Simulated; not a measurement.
# BH3+ (doublet): one geometry, many settings

What do other methods and options give for BH3+ (doublet) at this geometry, and how long do they take?

Program: an electronic-structure code, Gaussian basis. Level of theory: the settings change from run to run. These are calculated values, not measurements.

29 further runs of the same task are left out: 6 for a known fault of the program, 9 that didn't finish, 14 set aside as unsound or not needed.

**1. The geometry**

The geometry is a PBE0/def2-TZVP stationary point (not a proven minimum) of the parent state, kept for this charge and spin.

4 atoms, charge 1, spin multiplicity 2.

Atoms are counted from 1 here; the program's logs count them from 0.

Bond lengths: B1–H2 1.281 Å, B1–H3 1.186 Å, B1–H4 1.281 Å. Angles: H2–B1–H3 117.7°, H2–B1–H4 49.8°, H3–B1–H4 117.7°.

**2. CASCI(3,8)/cc-pVDZ**

File in.yaml:

```yaml
crystal:
  periodic: [false, false, false]
  atoms:
    - {symbol: B, position_ang: [-0.114887, 0.000009, 0.089052]}
    - {symbol: H, position_ang: [0.311423, 0.539087, -0.991887]}
    - {symbol: H, position_ang: [0.609492, -0.000048, 1.028622]}
    - {symbol: H, position_ang: [0.311340, -0.539134, -0.991888]}
basis:
  gaussian: {orbitals: cc-pVDZ}
total_charge: 1
magnetization: {spin_polarized: false, initial_magnetization: 1}
correlation: {active_space: {window: {electrons: 3, orbitals: 8}, fixed_orbitals: true, states: [{multiplicity: 2, weights: [0.5, 0.5]}, {multiplicity: 4, weights: [1]}]}}
accuracy: high
scf: {lower_state_search: off}
```

The run is started by

```
dft run in.yaml --threads 1 --pin off --events-out ev --progress --plain --max-ram 2393MiB
```

What it wrote:

```text
Functional definition: HF
  name "HF"
  cite "Fock, Z. Phys. 61, 126 (1930) doi:10.1007/BF01340294"
  parent pbe
  exchange = exact_x
  correlation = 0
these checks for a lower state are left out or cut short: stability, starts, cluster_reference, orbital_swaps, neighbouring_geometries, increment
608 factors; integrals over basis functions are off by at most 2.6e-9 eV
mean field evaluation 1: about -705.1403 eV, gradient 9.3e0 eV
mean field evaluation 2: about -705.1404 eV, gradient 9.3e0 eV
mean field evaluation 4: about -705.5543 eV, gradient 4.0e-1 eV
mean field evaluation 8: about -705.5558 eV, gradient 1.5e-8 eV
mean field -705.55577496 eV, -25.9286964869 hartree, gradient 7.4e-9 eV, S^2 0.750000; 0 other end points of the search recorded, 0 dependent functions left out
reference -705.55577496 eV, -25.9286964869 hartree; 4, 3 occupied and 25, 26 virtual orbitals, 608 factors
state -705.78287066 eV, -25.9370420999 hartree
state -704.26226999 eV, -25.8811610560 hartree
state -700.98066904 eV, -25.7605644453 hartree
Total energy: -703.00161968 eV, -25.8348330116 hartree
Checks for a lower state left out: stability, starts, cluster_reference, orbital_swaps, neighbouring_geometries, increment
```

Run time: 0.21 s. Hardware: 1 thread of Intel Xeon Platinum 8259CL at 2.50GHz, shared host.

From the report: 104 determinants; active occupations (of the averaged states) 1.49, 0.75, 0.75, 0.01, 0.00, 0.00, 0.00, 0.00.

**3. CASSCF(1,3)/6-31G***

File in.yaml:

```yaml
crystal:
  periodic: [false, false, false]
  atoms:
    - {symbol: B, position_ang: [-0.114887, 0.000009, 0.089052]}
    - {symbol: H, position_ang: [0.311423, 0.539087, -0.991887]}
    - {symbol: H, position_ang: [0.609492, -0.000048, 1.028622]}
    - {symbol: H, position_ang: [0.311340, -0.539134, -0.991888]}
basis:
  gaussian: {orbitals: "6-31G*"}
total_charge: 1
magnetization: {spin_polarized: false, initial_magnetization: 1}
correlation: {active_space: {window: {electrons: 1, orbitals: 3}}}
scf: {lower_state_search: off}
```

The command is unchanged.

What it wrote:

```text
Functional definition: HF
  name "HF"
  cite "Fock, Z. Phys. 61, 126 (1930) doi:10.1007/BF01340294"
  parent pbe
  exchange = exact_x
  correlation = 0
these checks for a lower state are left out or cut short: stability, starts, cluster_reference, orbital_swaps, neighbouring_geometries, increment
235 factors; integrals over basis functions are off by at most 5.9e-4 eV
mean field evaluation 1: about -704.9120 eV, gradient 9.4e0 eV
mean field evaluation 2: about -704.9132 eV, gradient 9.4e0 eV
mean field evaluation 4: about -705.2872 eV, gradient 4.1e-1 eV
mean field evaluation 8: about -705.2888 eV, gradient 2.3e-4 eV
mean field -705.28875586 eV, -25.9188837161 hartree, gradient 6.4e-7 eV, S^2 0.750000; 0 other end points of the search recorded, 0 dependent functions left out
reference -705.28875586 eV, -25.9188837161 hartree; 4, 3 occupied and 17, 18 virtual orbitals, 235 factors
state -705.28875586 eV, -25.9188837161 hartree
Total energy: -705.28875586 eV, -25.9188837161 hartree
Checks for a lower state left out: stability, starts, cluster_reference, orbital_swaps, neighbouring_geometries, increment
```

Wall time 0.12 s (1 thread of Intel Xeon Platinum 8259CL at 2.50GHz, shared host).

From the report: 3 determinants; active occupations 1.00, 0.00, 0.00. With so small a space the active step adds no correlation: the energy is the mean field's.

**4. NEVPT4(SD)(1,3)/def2-SVP**

in.yaml, as its differences from that of step 3:

```diff
@@ -8,6 +8,5 @@
 basis:
-  gaussian: {orbitals: "6-31G*"}
+  gaussian: {orbitals: def2-SVP}
 total_charge: 1
 magnetization: {spin_polarized: false, initial_magnetization: 1}
-correlation: {active_space: {window: {electrons: 1, orbitals: 3}}}
-scf: {lower_state_search: off}
+correlation: {method: fic_nevpt4_sd, electrons: all, active_space: {window: {electrons: 1, orbitals: 3}, states: [{multiplicity: 2, weights: [1, 0.5, 1]}], root: 2}}
```

Launched as before.

What it wrote (excerpt; [...] marks lines left out):

```text
Functional definition: HF
  name "HF"
  cite "Fock, Z. Phys. 61, 126 (1930) doi:10.1007/BF01340294"
  parent pbe
[...]
520 factors; integrals over basis functions are off by at most 2.0e-7 eV
[...]
mean field -704.98401669 eV, -25.9076847581 hartree, gradient 2.5e-6 eV, S^2 0.750000; 2 other end points of the search recorded, 0 dependent functions left out
reference -704.98401669 eV, -25.9076847581 hartree; 4, 3 occupied and 25, 26 virtual orbitals, 520 factors
state -704.97568196 eV, -25.9073784622 hartree
state -703.63969579 eV, -25.8582818761 hartree
state -695.74875149 eV, -25.5682950217 hartree
state -704.97568196 eV, -25.9073784622 hartree; corrected -707.68377971 eV, -26.0068992190 hartree
state -703.63969579 eV, -25.8582818761 hartree; corrected -706.54164498 eV, -25.9649265420 hartree
state -695.74875149 eV, -25.5682950217 hartree; corrected -698.71171757 eV, -25.6771820170 hartree
Total energy: -698.71171757 eV, -25.6771820170 hartree
```

It took 0.81 s on 1 thread of Intel Xeon Platinum 8259CL at 2.50GHz, shared host.


**5. CCSD on UHF/aug-cc-pVDZ**

File in.yaml:

```yaml
crystal:
  periodic: [false, false, false]
  atoms:
    - {symbol: B, position_ang: [-0.114887, 0.000009, 0.089052]}
    - {symbol: H, position_ang: [0.311423, 0.539087, -0.991887]}
    - {symbol: H, position_ang: [0.609492, -0.000048, 1.028622]}
    - {symbol: H, position_ang: [0.311340, -0.539134, -0.991888]}
basis:
  gaussian: {orbitals: aug-cc-pVDZ}
total_charge: 1
magnetization: {spin_polarized: true, initial_magnetization: 1}
correlation: {method: ccsd, electrons: outside_noble_gas}
scf: {lower_state_search: off}
```

Launched as before.

What it wrote (excerpt; [...] marks lines left out):

```text
Functional definition: HF
  name "HF"
  cite "Fock, Z. Phys. 61, 126 (1930) doi:10.1007/BF01340294"
  parent pbe
[...]
480 factors; integrals over basis functions are off by at most 8.6e-4 eV
[...]
mean field -705.68369353 eV, -25.9333974075 hartree, gradient 2.5e-6 eV, S^2 0.763277; 0 other end points of the search recorded, 0 dependent functions left out
1 core orbitals not correlated: weight in the atoms' cores, before any rotation towards them, 1.000 or more for the frozen orbitals, at most 0.000 for the correlated occupied ones
reference -705.68369353 eV, -25.9333974075 hartree; 3, 2 occupied and 46, 47 virtual orbitals, 480 factors
second order -2.02314864 eV of doubles, -0.00000000 eV of singles
cycle   1  -2.43751427 eV  change   -4.1e-1 eV  update   4.5e-2
[...]
cycle  11  -2.60853352 eV  change   -1.6e-6 eV  update   4.9e-6
Total energy: -708.29222705 eV, -26.0292592462 hartree
Checks for a lower state left out: stability, starts, cluster_reference, orbital_swaps, neighbouring_geometries, increment
```

Run time: 0.81 s. Hardware: 1 thread of Intel Xeon Platinum 8259CL at 2.50GHz, shared host.

From the report: ⟨S²⟩ of the determinant 0.763 (pure doublet: 0.75); correlation -2.6085 eV; T1 0.013; largest double amplitude 0.04.

**6. NEVPT4(SD)(5,4)/cc-pVDZ**

File in.yaml:

```yaml
crystal:
  periodic: [false, false, false]
  atoms:
    - {symbol: B, position_ang: [-0.114887, 0.000009, 0.089052]}
    - {symbol: H, position_ang: [0.311423, 0.539087, -0.991887]}
    - {symbol: H, position_ang: [0.609492, -0.000048, 1.028622]}
    - {symbol: H, position_ang: [0.311340, -0.539134, -0.991888]}
basis:
  gaussian: {orbitals: cc-pVDZ}
total_charge: 1
magnetization: {spin_polarized: false, initial_magnetization: 1}
correlation: {method: fic_nevpt4_sd, electrons: outside_noble_gas, active_space: {window: {electrons: 5, orbitals: 4}}}
accuracy: high
```

Same command.

What it wrote:

```text
Functional definition: HF
  name "HF"
  cite "Fock, Z. Phys. 61, 126 (1930) doi:10.1007/BF01340294"
  parent pbe
  exchange = exact_x
  correlation = 0
608 factors; integrals over basis functions are off by at most 2.6e-9 eV
mean field evaluation 1: about -705.1403 eV, gradient 9.3e0 eV
mean field evaluation 2: about -705.1404 eV, gradient 9.3e0 eV
mean field evaluation 4: about -705.5543 eV, gradient 4.0e-1 eV
mean field evaluation 8: about -705.5558 eV, gradient 1.5e-8 eV
mean field evaluation 16: about -705.4397 eV, gradient 2.0e0 eV
mean field -705.55577496 eV, -25.9286964869 hartree, gradient 7.4e-9 eV, S^2 0.750000; 2 other end points of the search recorded, 0 dependent functions left out
reference -705.55577496 eV, -25.9286964869 hartree; 4, 3 occupied and 25, 26 virtual orbitals, 608 factors
state -706.05276166 eV, -25.9469604114 hartree
state -706.05276166 eV, -25.9469604114 hartree; corrected -708.14086293 eV, -26.0236967176 hartree
Total energy: -708.14086293 eV, -26.0236967176 hartree
```

Wall time 0.6 s (1 thread of Intel Xeon Platinum 8259CL at 2.50GHz, shared host).

From the report: 12 determinants; active occupations 2.00, 1.97, 1.00, 0.03.

**7. NEVPT2(5,6)/6-31++G****

in.yaml, as its differences from that of step 6:

```diff
@@ -8,6 +8,6 @@
 basis:
-  gaussian: {orbitals: cc-pVDZ}
+  gaussian: {orbitals: "6-31++G**"}
 total_charge: 1
 magnetization: {spin_polarized: false, initial_magnetization: 1}
-correlation: {method: fic_nevpt4_sd, electrons: outside_noble_gas, active_space: {window: {electrons: 5, orbitals: 4}}}
-accuracy: high
+correlation: {method: sc_nevpt2, electrons: outside_noble_gas, active_space: {window: {electrons: 5, orbitals: 6}}}
+output: {forces: true}
```

Launched as before.

What it wrote (excerpt; [...] marks lines left out):

```text
Functional definition: HF
  name "HF"
  cite "Fock, Z. Phys. 61, 126 (1930) doi:10.1007/BF01340294"
  parent pbe
[...]
340 factors; integrals over basis functions are off by at most 1.3e-3 eV
[...]
mean field -705.54154528 eV, -25.9281735559 hartree, gradient 7.0e-7 eV, S^2 0.750000; 2 other end points of the search recorded, 0 dependent functions left out
reference -705.54154528 eV, -25.9281735559 hartree; 4, 3 occupied and 33, 34 virtual orbitals, 340 factors
state -706.83673187 eV, -25.9757707851 hartree
state -706.83673187 eV, -25.9757707851 hartree; corrected -707.87849669 eV, -26.0140549360 hartree
[...]
Total energy: -707.87849669 eV, -26.0140549360 hartree
Atom 0 at    -0.114887     0.000009     0.089052 Å, force     3.163197    -0.000244    -0.986355 eV/Å
Atom 1 at     0.311423     0.539087    -0.991887 Å, force    -0.911811     0.369435     0.002988 eV/Å
Atom 2 at     0.609492    -0.000048     1.028622 Å, force    -1.339519     0.000103     0.980379 eV/Å
Atom 3 at     0.311340    -0.539134    -0.991888 Å, force    -0.911868    -0.369294     0.002987 eV/Å
Dipole moment:    -0.168178     0.000013    -0.245291 e Å
```

Wall time 1.1 s (1 thread of Intel Xeon Platinum 8259CL at 2.50GHz, shared host).

From the report: 148 determinants; active occupations 1.98, 1.96, 1.00, 0.03, 0.02, 0.02.

**8. CASSCF(5,8)/6-31G**

File in.yaml:

```yaml
crystal:
  periodic: [false, false, false]
  atoms:
    - {symbol: B, position_ang: [-0.114887, 0.000009, 0.089052]}
    - {symbol: H, position_ang: [0.311423, 0.539087, -0.991887]}
    - {symbol: H, position_ang: [0.609492, -0.000048, 1.028622]}
    - {symbol: H, position_ang: [0.311340, -0.539134, -0.991888]}
basis:
  gaussian: {orbitals: 6-31G, fitting: {mean_field: def2-universal-jkfit}}
total_charge: 1
magnetization: {spin_polarized: false, initial_magnetization: 1}
hamiltonian: {pseudopotentials: {relativity: none}}
correlation: {active_space: {window: {electrons: 5, orbitals: 8}, states: [{multiplicity: 2, weights: [1, 1, 1]}]}}
```

Launched as before.

What it wrote:

```text
Functional definition: HF
  name "HF"
  cite "Fock, Z. Phys. 61, 126 (1930) doi:10.1007/BF01340294"
  parent pbe
  exchange = exact_x
  correlation = 0
129 factors; integrals over basis functions are off by at most 6.6e-2 eV
mean field evaluation 1: about -704.4882 eV, gradient 8.4e0 eV
mean field evaluation 2: about -704.7812 eV, gradient 2.1e0 eV
mean field evaluation 4: about -704.8090 eV, gradient 9.8e-2 eV
mean field evaluation 8: about -704.6937 eV, gradient 1.9e0 eV
mean field -704.80916096 eV, -25.9012589284 hartree, gradient 7.1e-7 eV, S^2 0.750000; 2 other end points of the search recorded, 0 dependent functions left out
reference -704.80916096 eV, -25.9012589284 hartree; 4, 3 occupied and 11, 12 virtual orbitals, 129 factors
state -706.34335167 eV, -25.9576393971 hartree
state -705.28021308 eV, -25.9185697747 hartree
state -700.90364772 eV, -25.7577339640 hartree
Total energy: -704.17573749 eV, -25.8779810453 hartree
```

It took 4.6 s on 1 thread of Intel Xeon Platinum 8259CL at 2.50GHz, shared host.

From the report: 1,568 determinants; active occupations (of the averaged states) 1.96, 1.64, 0.98, 0.36, 0.03, 0.02, 0.01, 0.00.

**9. CCSDT(Q) on UHF/def2-SVPD**

File in.yaml:

```yaml
crystal:
  periodic: [false, false, false]
  atoms:
    - {symbol: B, position_ang: [-0.114887, 0.000009, 0.089052]}
    - {symbol: H, position_ang: [0.311423, 0.539087, -0.991887]}
    - {symbol: H, position_ang: [0.609492, -0.000048, 1.028622]}
    - {symbol: H, position_ang: [0.311340, -0.539134, -0.991888]}
basis:
  gaussian: {orbitals: def2-SVPD}
total_charge: 1
magnetization: {spin_polarized: true, initial_magnetization: 1}
correlation: {method: ccsdt_q, electrons: outside_noble_gas}
scf: {omitted_lower_state_checks: [cluster_reference]}
```

Same command.

What it wrote (excerpt; [...] marks lines left out):

```text
Functional definition: HF
  name "HF"
  cite "Fock, Z. Phys. 61, 126 (1930) doi:10.1007/BF01340294"
  parent pbe
[...]
738 factors; integrals over basis functions are off by at most 2.2e-7 eV
[...]
mean field -705.11563817 eV, -25.9125217583 hartree, gradient 2.8e-6 eV, S^2 0.762619; 2 other end points of the search recorded, 0 dependent functions left out
1 core orbitals not correlated: weight in the atoms' cores, before any rotation towards them, 1.000 or more for the frozen orbitals, at most 0.000 for the correlated occupied ones
reference -705.11563817 eV, -25.9125217583 hartree; 3, 2 occupied and 40, 41 virtual orbitals, 738 factors
second order -2.05098330 eV of doubles, -0.00000000 eV of singles
cycle   1  -2.46046768 eV  change   -4.1e-1 eV  update   4.7e-2
[...]
cycle  16  -2.68242722 eV  change   -4.9e-7 eV  update   2.5e-7
perturbative correction -0.00059516 eV, -0.0000218716 hartree
Total energy: -707.79866055 eV, -26.0111210119 hartree
Checks for a lower state left out: cluster_reference
```

Wall time 8 s (1 thread of Intel Xeon Platinum 8259CL at 2.50GHz, shared host).

From the report: ⟨S²⟩ of the determinant 0.763 (pure doublet: 0.75); correlation -2.6830 eV; T1 0.014; largest double amplitude 0.04.

**10. All runs side by side**

Where basis and cores are those of an earlier FCI/cc-pVDZ run (-708.2479 eV), and the state is the same kind, the miss against it is given.

| level | correlated | functions | energy (eV) | from FCI (meV) | time |
| --- | --- | --- | --- | --- | --- |
| CASCI(3,8)/cc-pVDZ (mean of several states) |  | 29 | -703.0016 |  | 0.21 s |
| CASSCF(1,3)/6-31G* |  | 21 | -705.2888 |  | 0.12 s |
| NEVPT4(SD)(1,3)/def2-SVP (excited root 2 of an average) | all | 29 | -698.7117 |  | 0.81 s |
| CCSD on UHF/aug-cc-pVDZ | outside noble gas | 50 | -708.2922 |  | 0.81 s |
| NEVPT4(SD)(5,4)/cc-pVDZ | outside noble gas | 29 | -708.1409 | 107.1 | 0.6 s |
| NEVPT2(5,6)/6-31++G** | outside noble gas | 37 | -707.8785 |  | 1.1 s |
| CASSCF(5,8)/6-31G (mean of several states) |  | 15 | -704.1757 |  | 4.6 s |
| CCSDT(Q) on UHF/def2-SVPD | outside noble gas | 44 | -707.7987 |  | 8 s |

**11. What came out**

| quantity | value |
| --- | --- |
| runs | 8 |
| quickest | CASSCF(1,3)/6-31G*, 0.12 s |
| slowest | CCSDT(Q) on UHF/def2-SVPD, 8 s |

Total energies in different bases, with other cores or another treatment of relativity can't be set against each other. CCSDT(Q) on UHF/def2-SVPD took 67 times as long as CASSCF(1,3)/6-31G*; the jobs differ in more than the method.
